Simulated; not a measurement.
# The magnesium atom (singlet): density functionals in aug-cc-pVTZ

What do functionals of several rungs give for the magnesium atom (singlet)?

Method: aug-cc-pVTZ, all electrons in the functionals, frozen cores in the correlation of double hybrids and RPA; program: unnamed code, Gaussian basis.

The runs, in order: SPW92, PBE, BLYP, revPBE, r2SCAN, B97M-V, PBE0, B3LYP, r2SCANh, r2SCAN0, BHLYP, CAM-B3LYP, wB97X-V, wB97M-V, HSE06, B2PLYP, PBE-QIDH, RPA-PBE.

## Step 1: The atom

A free atom, in its lowest state of this spin that the program finds.

1 atom, charge 0, spin multiplicity 1.

No dispersion term is added; B97M-V, wB97X-V, wB97M-V hold VV10 nonlocal correlation. B3LYP takes the VWN-RPA correlation. HSE06 is the plane-wave form.

## Step 2: SPW92 (restricted)

in.yaml

```yaml
crystal:
  periodic: [false, false, false]
  atoms:
    - {symbol: Mg, position_ang: [0.000000, 0.000000, 0.000000]}
basis:
  gaussian: {orbitals: aug-cc-pVTZ}
hamiltonian: {xc: {name: SPW92}}
```

Started as:

```sh
$ dft run in.yaml --threads 1 --pin off --events-out ev --progress --plain --max-ram 2393MiB
```

The log of the run:

```text
Functional definition: SPW92
  name "SPW92"
  cite "Dirac, Proc. Camb. Phil. Soc. 26, 376 (1930) doi:10.1017/S0305004100016108"
  cite "Slater, Phys. Rev. 81, 385 (1951) doi:10.1103/PhysRev.81.385"
  cite "Perdew & Wang, Phys. Rev. B 45, 13244 (1992) doi:10.1103/PhysRevB.45.13244"
  exchange = slater_x
  correlation = pw_c
348 factors; their error is unknown
mean field evaluation 1: about -5418.4952 eV, gradient 2.9e0 eV
mean field evaluation 2: about -5418.5047 eV, gradient 1.1e0 eV
mean field evaluation 4: about -5418.4675 eV, gradient 3.7e-2 eV
mean field evaluation 8: about -5418.4675 eV, gradient 4.2e-5 eV
mean field -5418.46751754 eV, -199.1250085003 hartree, gradient 4.2e-5 eV, S^2 0.000000; 0 other end points of the search recorded, 0 dependent functions left out
reference -5418.46754054 eV, -199.1250093458 hartree; 6, 6 occupied and 44, 44 virtual orbitals, 348 factors
Total energy: -5418.46754054 eV, -199.1250093458 hartree
```

Wall time 0.45 s (1 thread of Intel Xeon Platinum 8259CL at 2.50GHz, shared host).

## Step 3: PBE (restricted)

in.yaml, as its differences from that of step 2:

```diff
@@ -6,2 +6,3 @@
   gaussian: {orbitals: aug-cc-pVTZ}
-hamiltonian: {xc: {name: SPW92}}
+hamiltonian: {xc: {name: PBE}}
+output: {orbitals: {seedname: orbitals}}
```

Same command.

The log of the run:

```text
Functional definition: PBE
  name "PBE"
  cite "Perdew, Burke & Ernzerhof, Phys. Rev. Lett. 77, 3865 (1996) doi:10.1103/PhysRevLett.77.3865"
  parent pbe
  parameter kappa = 0.804
  parameter beta = 0.06672455060314922
  exchange = pbe_x(kappa = kappa, mu = beta*pi^2/3)
  correlation = pbe_c(beta = beta)
348 factors; their error is unknown
mean field evaluation 1: about -5440.9170 eV, gradient 2.1e0 eV
mean field evaluation 2: about -5440.9224 eV, gradient 8.2e-1 eV
mean field evaluation 4: about -5440.8841 eV, gradient 3.2e-2 eV
mean field evaluation 8: about -5440.8841 eV, gradient 4.9e-5 eV
mean field -5440.88410602 eV, -199.9488029326 hartree, gradient 4.9e-5 eV, S^2 0.000000; 0 other end points of the search recorded, 0 dependent functions left out
reference -5440.88413097 eV, -199.9488038493 hartree; 6, 6 occupied and 44, 44 virtual orbitals, 348 factors
Total energy: -5440.88413097 eV, -199.9488038493 hartree
```

Wall time 0.64 s (1 thread of Intel Xeon Platinum 8259CL at 2.50GHz, shared host).

## Step 4: BLYP (restricted)

in.yaml

```yaml
crystal:
  periodic: [false, false, false]
  atoms:
    - {symbol: Mg, position_ang: [0.000000, 0.000000, 0.000000]}
basis:
  gaussian: {orbitals: aug-cc-pVTZ}
hamiltonian: {xc: {name: BLYP}}
```

The command is unchanged.

The log of the run:

```text
Functional definition: BLYP
  name "BLYP"
  cite "Becke, Phys. Rev. A 38, 3098 (1988) doi:10.1103/PhysRevA.38.3098"
  cite "Lee, Yang & Parr, Phys. Rev. B 37, 785 (1988) doi:10.1103/PhysRevB.37.785"
  parameter beta = 0.0042
  parameter a = 0.04918
  parameter b = 0.132
  parameter c = 0.2533
  parameter d = 0.349
  exchange = b88_x(beta = beta)
  correlation = lyp_c(a = a, b = b, c = c, d = d)
348 factors; their error is unknown
mean field evaluation 1: about -5444.6042 eV, gradient 2.2e0 eV
mean field evaluation 2: about -5444.6111 eV, gradient 7.9e-1 eV
mean field evaluation 4: about -5444.5726 eV, gradient 3.5e-2 eV
mean field evaluation 8: about -5444.5726 eV, gradient 1.9e-6 eV
mean field -5444.57262471 eV, -200.0843534942 hartree, gradient 1.5e-5 eV, S^2 0.000000; 0 other end points of the search recorded, 0 dependent functions left out
reference -5444.57282120 eV, -200.0843607152 hartree; 6, 6 occupied and 44, 44 virtual orbitals, 348 factors
Total energy: -5444.57282120 eV, -200.0843607152 hartree
```

It took 0.6 s on 1 thread of Intel Xeon Platinum 8259CL at 2.50GHz, shared host.

## Step 5: revPBE (restricted)

in.yaml, as its differences from that of step 4:

```diff
@@ -6,2 +6,2 @@
   gaussian: {orbitals: aug-cc-pVTZ}
-hamiltonian: {xc: {name: BLYP}}
+hamiltonian: {xc: {name: revPBE}}
```

The command is unchanged.

The log of the run:

```text
Functional definition: revPBE
  name "revPBE"
  cite "Zhang & Yang, Phys. Rev. Lett. 80, 890 (1998) doi:10.1103/PhysRevLett.80.890"
  cite "Perdew, Burke & Ernzerhof, Phys. Rev. Lett. 77, 3865 (1996) doi:10.1103/PhysRevLett.77.3865"
  parameter kappa = 1.245
  parameter beta = 0.06672455060314922
  exchange = pbe_x(kappa = kappa, mu = beta*pi^2/3)
  correlation = pbe_c(beta = beta)
348 factors; their error is unknown
mean field evaluation 1: about -5443.1204 eV, gradient 2.0e0 eV
mean field evaluation 2: about -5443.1249 eV, gradient 7.7e-1 eV
mean field evaluation 4: about -5443.0865 eV, gradient 3.2e-2 eV
mean field evaluation 8: about -5443.0865 eV, gradient 4.8e-5 eV
mean field -5443.08648685 eV, -200.0297389351 hartree, gradient 4.8e-5 eV, S^2 0.000000; 0 other end points of the search recorded, 0 dependent functions left out
reference -5443.08652019 eV, -200.0297401606 hartree; 6, 6 occupied and 44, 44 virtual orbitals, 348 factors
Total energy: -5443.08652019 eV, -200.0297401606 hartree
```

Wall time 0.69 s (1 thread of Intel Xeon Platinum 8259CL at 2.50GHz, shared host).

## Step 6: r2SCAN (restricted)

in.yaml, as its differences from that of step 5:

```diff
@@ -6,2 +6,2 @@
   gaussian: {orbitals: aug-cc-pVTZ}
-hamiltonian: {xc: {name: revPBE}}
+hamiltonian: {xc: {name: r2SCAN}}
```

The command is unchanged.

The log of the run:

```text
Functional definition: r2SCAN
  name "r2SCAN"
  cite "Furness, Kaplan, Ning, Perdew & Sun, J. Phys. Chem. Lett. 11, 8208 (2020) doi:10.1021/acs.jpclett.0c02405"
  cite "Furness, Kaplan, Ning, Perdew & Sun, J. Phys. Chem. Lett. 11, 9248 (2020) doi:10.1021/acs.jpclett.0c03077"
  parent r2scan
  parameter k0 = 0.174
  parameter k1 = 0.065
  parameter a1 = 4.9479
  exchange = r2scan_x(k0 = k0, k1 = k1, a1 = a1)
  correlation = r2scan_c
348 factors; their error is unknown
mean field evaluation 1: about -5443.3931 eV, gradient 1.2e0 eV
mean field evaluation 2: about -5443.3948 eV, gradient 4.4e-1 eV
mean field evaluation 4: about -5443.3555 eV, gradient 3.9e-2 eV
mean field evaluation 8: about -5443.3555 eV, gradient 4.3e-5 eV
mean field -5443.35554425 eV, -200.0396266124 hartree, gradient 4.3e-5 eV, S^2 0.000000; 0 other end points of the search recorded, 0 dependent functions left out
reference -5443.35555160 eV, -200.0396268822 hartree; 6, 6 occupied and 44, 44 virtual orbitals, 348 factors
Total energy: -5443.35555160 eV, -200.0396268822 hartree
```

It took 0.97 s on 1 thread of Intel Xeon Platinum 8259CL at 2.50GHz, shared host.

## Step 7: B97M-V (restricted)

in.yaml, as its differences from that of step 6:

```diff
@@ -6,2 +6,2 @@
   gaussian: {orbitals: aug-cc-pVTZ}
-hamiltonian: {xc: {name: r2SCAN}}
+hamiltonian: {xc: {name: B97M-V}}
```

Launched as before.

The log of the run, cut to the lines that bear on the results:

```text
Functional definition: B97M-V
  name "B97M-V"
  cite "Mardirossian & Head-Gordon, J. Chem. Phys. 142, 074111 (2015) doi:10.1063/1.4907719"
  cite "Becke, J. Chem. Phys. 107, 8554 (1997) doi:10.1063/1.475007"
  cite "Vydrov & Van Voorhis, J. Chem. Phys. 133, 244103 (2010) doi:10.1063/1.3521275"
  # Of w^i u^j: cxij and so on, Table III.
[...]
  gx(w, u) = cx00 + cx01*u + cx02*u^2 + (cx10 + cx11*u)*w
  gss(w, u) = css00 + css02*u^2 + css10*w + (css32*w^3 + css42*w^4)*u^2
  gos(w, u) = cos00 + cos01*u + cos03*u^3 + cos10*w + cos32*w^3*u^2
[...]
      + integral(e_c_pw_mod_opposite_spin*gos(b97_w_opposite, b97_u_opposite)) + vv10(b, c)
348 factors; their error is unknown
[...]
mean field -5443.02039472 eV, -200.0273100941 hartree, gradient 4.2e-6 eV, S^2 0.000000; 0 other end points of the search recorded, 0 dependent functions left out
reference -5443.02043353 eV, -200.0273115206 hartree; 6, 6 occupied and 44, 44 virtual orbitals, 348 factors
Total energy: -5443.02043353 eV, -200.0273115206 hartree
```

Run time: 1.8 s. Hardware: 1 thread of Intel Xeon Platinum 8259CL at 2.50GHz, shared host.

## Step 8: PBE0 (restricted)

in.yaml, as its differences from that of step 7:

```diff
@@ -6,2 +6,3 @@
   gaussian: {orbitals: aug-cc-pVTZ}
-hamiltonian: {xc: {name: B97M-V}}
+hamiltonian: {xc: {name: PBE0}}
+output: {orbitals: {seedname: orbitals}}
```

Launched as before.

The log of the run:

```text
Functional definition: PBE0
  name "PBE0"
  cite "Adamo & Barone, J. Chem. Phys. 110, 6158 (1999) doi:10.1063/1.478522"
  cite "Perdew, Burke & Ernzerhof, Phys. Rev. Lett. 77, 3865 (1996) doi:10.1103/PhysRevLett.77.3865"
  parent pbe
  parameter a = 0.25
  parameter kappa = 0.804
  parameter beta = 0.06672455060314922
  exchange = (1 - a)*pbe_x(kappa = kappa, mu = beta*pi^2/3) + a*exact_x
  correlation = pbe_c(beta = beta)
359 factors; their error is unknown
mean field evaluation 1: about -5441.3286 eV, gradient 1.0e0 eV
mean field evaluation 2: about -5441.3299 eV, gradient 3.2e-1 eV
mean field evaluation 4: about -5441.3723 eV, gradient 7.3e-2 eV
mean field evaluation 8: about -5441.3723 eV, gradient 4.2e-5 eV
mean field -5441.37232533 eV, -199.9667446611 hartree, gradient 4.2e-5 eV, S^2 0.000000; 0 other end points of the search recorded, 0 dependent functions left out
reference -5441.37234331 eV, -199.9667453219 hartree; 6, 6 occupied and 44, 44 virtual orbitals, 359 factors
Total energy: -5441.37234331 eV, -199.9667453219 hartree
```

Wall time 0.48 s (1 thread of Intel Xeon Platinum 8259CL at 2.50GHz, shared host).

## Step 9: B3LYP (restricted)

in.yaml

```yaml
crystal:
  periodic: [false, false, false]
  atoms:
    - {symbol: Mg, position_ang: [0.000000, 0.000000, 0.000000]}
basis:
  gaussian: {orbitals: aug-cc-pVTZ}
hamiltonian: {xc: {name: B3LYP}}
```

The command is unchanged.

The log of the run:

```text
Functional definition: B3LYP
  name "B3LYP"
  cite "Stephens, Devlin, Chabalowski & Frisch, J. Phys. Chem. 98, 11623 (1994) doi:10.1021/j100096a001"
  cite "Becke, Phys. Rev. A 38, 3098 (1988) doi:10.1103/PhysRevA.38.3098"
  cite "Lee, Yang & Parr, Phys. Rev. B 37, 785 (1988) doi:10.1103/PhysRevB.37.785"
  cite "Vosko, Wilk & Nusair, Can. J. Phys. 58, 1200 (1980) doi:10.1139/p80-159"
  parameter a0 = 0.2
  parameter ax = 0.72
  parameter ac = 0.81
  exchange = (1 - a0 - ax)*slater_x + ax*b88_x + a0*exact_x
  correlation = (1 - ac)*vwn_rpa_c + ac*lyp_c
348 factors; their error is unknown
mean field evaluation 1: about -5444.9086 eV, gradient 1.2e0 eV
mean field evaluation 2: about -5444.9104 eV, gradient 3.8e-1 eV
mean field evaluation 4: about -5444.9365 eV, gradient 5.8e-2 eV
mean field evaluation 8: about -5444.9365 eV, gradient 9.7e-6 eV
mean field -5444.93650702 eV, -200.0977259223 hartree, gradient 2.1e-5 eV, S^2 0.000000; 0 other end points of the search recorded, 0 dependent functions left out
reference -5444.93665133 eV, -200.0977312259 hartree; 6, 6 occupied and 44, 44 virtual orbitals, 348 factors
Total energy: -5444.93665133 eV, -200.0977312259 hartree
```

Run time: 0.63 s. Hardware: 1 thread of Intel Xeon Platinum 8259CL at 2.50GHz, shared host.

## Step 10: r2SCANh (restricted)

in.yaml, as its differences from that of step 9:

```diff
@@ -6,2 +6,2 @@
   gaussian: {orbitals: aug-cc-pVTZ}
-hamiltonian: {xc: {name: B3LYP}}
+hamiltonian: {xc: {name: r2SCANh}}
```

The command is unchanged.

The log of the run, cut to the lines that bear on the results:

```text
Functional definition: r2SCANh
  name "r2SCANh"
  cite "Bursch, Neugebauer, Ehlert & Grimme, J. Chem. Phys. 156, 134105 (2022) doi:10.1063/5.0086040"
  cite "Furness, Kaplan, Ning, Perdew & Sun, J. Phys. Chem. Lett. 11, 8208 (2020) doi:10.1021/acs.jpclett.0c02405"
  cite "Furness, Kaplan, Ning, Perdew & Sun, J. Phys. Chem. Lett. 11, 9248 (2020) doi:10.1021/acs.jpclett.0c03077"
  parent r2scan
[...]
348 factors; their error is unknown
[...]
mean field -5443.31459741 eV, -200.0381218437 hartree, gradient 1.8e-6 eV, S^2 0.000000; 0 other end points of the search recorded, 0 dependent functions left out
reference -5443.31460427 eV, -200.0381220958 hartree; 6, 6 occupied and 44, 44 virtual orbitals, 348 factors
Total energy: -5443.31460427 eV, -200.0381220958 hartree
```

Run time: 1.1 s. Hardware: 1 thread of Intel Xeon Platinum 8259CL at 2.50GHz, shared host.

(Part 1 of 2 ends here.)
